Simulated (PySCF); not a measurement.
# S2F2 (Difluorodisulfane): B3LYP/STO-3G

What is the vertical singlet–triplet gap of S2F2 (Difluorodisulfane) at B3LYP/STO-3G? The job is set up through a Python script.

Program for the calculation: PySCF 2.14.0.

13 further runs of the same task are left out: 4 that didn't finish, 9 set aside as unsound or not needed.

## 1. The molecule

The species is S2F2 (4 atoms), meant as a singlet with charge 0. SMILES: `FSSF`. The shape is that of a PBE0-D4/def2-TZVP optimisation.

Bond lengths: F1–S2 1.631 Å, S2–S3 1.890 Å, S3–F4 1.631 Å. Angles: F1–S2–S3 108.6°, S2–S3–F4 108.6°.

## 2. The energy at B3LYP/STO-3G

run.py reads:

```python
# Difluorodisulfane
from pyscf import gto, dft

mol = gto.M(
    atom='F -1.783750 -0.199930 -0.621590; S -0.467670 0.764150 -0.632370; S 1.044990 -0.276390 -0.184720; F 1.206410 -0.287820 1.438680',
    charge=0,
    basis='sto-3g',
    verbose=3,
    max_memory=1860,
    spin=0,
)

mf = dft.RKS(mol, xc='b3lyp')
mf.conv_tol = 1e-10
mf.grids.level = 5
mf.kernel()
if not mf.converged:
    mf = mf.newton().run(mf.mo_coeff, mf.mo_occ)

etot = mf.e_tot
print('Final energy', etot)
```

Started as:

```bash
$ OMP_NUM_THREADS=1 python run.py
```

Output:

```text
converged SCF energy = -984.22475660217
Final energy -984.2247566021699
```

Wall time 4.2 s (1 thread of Arm Neoverse V1, shared host); peak memory 0.24 GiB.

## 3. The triplet

calc.py reads:

```python
from pyscf import gto, dft

mol = gto.M(
    atom='''
F     -3.370799    -0.377813    -1.174635
S     -0.883768     1.444034    -1.195006
S      1.974745    -0.522301    -0.349070
F      2.279784    -0.543901     2.718711
''',
    verbose=4,
    spin=2,
    max_memory=1860,
    basis='sto-3g',
    unit='bohr',
)

myscf = dft.UKS(mol, xc='b3lyp')
myscf.grids.level = 5
myscf.conv_tol = 1e-10
myscf.kernel()
if not myscf.converged:
    myscf = myscf.newton().run(myscf.mo_coeff, myscf.mo_occ)

energy = myscf.e_tot
print('E(%s) = %.9f' % ('B3LYP', energy))
```

Started as:

```bash
$ OMP_NUM_THREADS=1 python calc.py
```

Output:

```text
PySCF version 2.14.0

[INPUT] num. atoms = 4
[INPUT] num. electrons = 50
[INPUT] charge = 0
[INPUT] spin (= nelec alpha-beta = 2S) = 2
[INPUT] symmetry False subgroup None
[INPUT] Mole.unit = bohr
[INPUT] Symbol           X                Y                Z      unit          X                Y                Z       unit  Magmom
[INPUT]  1 F     -1.783750013392  -0.199930029589  -0.621590073149 AA   -3.370799000000  -0.377813000000  -1.174635000000 Bohr   0.0
[INPUT]  2 S     -0.467669885340   0.764149884594  -0.632369942113 AA   -0.883768000000   1.444034000000  -1.195006000000 Bohr   0.0
[INPUT]  3 S      1.044990051378  -0.276389786441  -0.184719889016 AA    1.974745000000  -0.522301000000  -0.349070000000 Bohr   0.0
[INPUT]  4 F      1.206409738620  -0.287820014197   1.438679904278 AA    2.279784000000  -0.543901000000   2.718711000000 Bohr   0.0

nuclear repulsion = 230.128336118519
number of shells = 16
number of NR pGTOs = 84
number of NR cGTOs = 28
basis = sto-3g
ecp = {}

******** <class 'pyscf.dft.uks.UKS'> ********
method = UKS
initial guess = minao
damping factor = 0
level_shift factor = 0
DIIS = <class 'pyscf.scf.diis.CDIIS'>
diis_start_cycle = 1
diis_space = 8
diis_damp = 0
SCF conv_tol = 1e-10
SCF conv_tol_grad = None
SCF max_cycles = 50
direct_scf = True
direct_scf_tol = 1e-13
number electrons alpha = 26  beta = 24
XC library pyscf.dft.libxc version 7.0.0
    S. Lehtola, C. Steigemann, M. J.T. Oliveira, and M. A.L. Marques.,  SoftwareX 7, 1–5 (2018)
XC functionals = b3lyp
    P. J. Stephens, F. J. Devlin, C. F. Chabalowski, and M. J. Frisch.,  J. Phys. Chem. 98, 11623 (1994)
radial grids:
    Treutler-Ahlrichs [JCP 102, 346 (1995); DOI:10.1063/1.469408] (M4) radial grids

becke partition: Becke, JCP 88, 2547 (1988); DOI:10.1063/1.454033
pruning grids: <function nwchem_prune>
grids dens level: 5
symmetrized grids: False
atomic radii adjust function: <function treutler_atomic_radii_adjust>
small_rho_cutoff = 0
Set gradient conv threshold to 1e-05
tot grids = 173856
init E= -984.430087743212
[... the frontier-level lines of each cycle are left out ...]


cycle= 1 E= -983.872919538298  delta_E= 0.557  |g|= 0.352  |ddm|= 2.55


cycle= 2 E= -983.17985451091  delta_E= 0.693  |g|= 1.01  |ddm|= 3.18


cycle= 3 E= -984.017150091305  delta_E= -0.837  |g|= 0.0942  |ddm|= 2.25


cycle= 4 E= -984.016062152752  delta_E= 0.00109  |g|= 0.0967  |ddm|= 0.351


cycle= 5 E= -984.024565809832  delta_E= -0.0085  |g|= 0.0276  |ddm|= 0.329


cycle= 6 E= -984.025333632355  delta_E= -0.000768  |g|= 0.00554  |ddm|= 0.0847


cycle= 7 E= -984.025365670769  delta_E= -3.2e-05  |g|= 0.00158  |ddm|= 0.0179


cycle= 8 E= -984.025372046537  delta_E= -6.38e-06  |g|= 0.000524  |ddm|= 0.0128


cycle= 9 E= -984.02537776783  delta_E= -5.72e-06  |g|= 0.0006  |ddm|= 0.0137


cycle= 10 E= -984.02536954621  delta_E= 8.22e-06  |g|= 0.000307  |ddm|= 0.0245


cycle= 11 E= -984.025368429706  delta_E= 1.12e-06  |g|= 9.44e-05  |ddm|= 0.0131


cycle= 12 E= -984.025368471205  delta_E= -4.15e-08  |g|= 1.52e-05  |ddm|= 0.00377


cycle= 13 E= -984.025368473275  delta_E= -2.07e-09  |g|= 8.26e-06  |ddm|= 0.000277


cycle= 14 E= -984.025368473717  delta_E= -4.42e-10  |g|= 4.56e-06  |ddm|= 0.000113


cycle= 15 E= -984.025368473782  delta_E= -6.55e-11  |g|= 1.46e-06  |ddm|= 4.41e-05


Extra cycle  E= -984.025368473727  delta_E= 5.53e-11  |g|= 7.61e-06  |ddm|= 2.67e-05
converged SCF energy = -984.025368473727  <S^2> = 2.0067109  2S+1 = 3.0044706
E(B3LYP) = -984.025368474
```

It took 11 s on 1 thread of Arm Neoverse V1, shared host; peak memory 0.25 GiB.

## 4. Outcome

Level: B3LYP/STO-3G.

| quantity | value |
| --- | --- |
| singlet: total energy | -984.22476 Eh |
| singlet: dipole moment | 0.34 D |
| singlet: HOMO energy | -3.24 eV |
| singlet: LUMO energy | 4.31 eV |
| singlet: HOMO–LUMO gap | 7.56 eV |
| triplet: total energy | -984.02537 Eh |
| triplet: dipole moment | 0.40 D |
| triplet: ⟨S²⟩ | 2.007 |
| vertical energy of the triplet above the singlet | 5.426 eV |

At this shape the triplet lies 5.43 eV (523 kJ/mol) above the singlet. In a minimal basis such a difference can be off by several eV, whatever the method. Mulliken charges (triplet) run from -0.14 on F1 to +0.14 on S2.
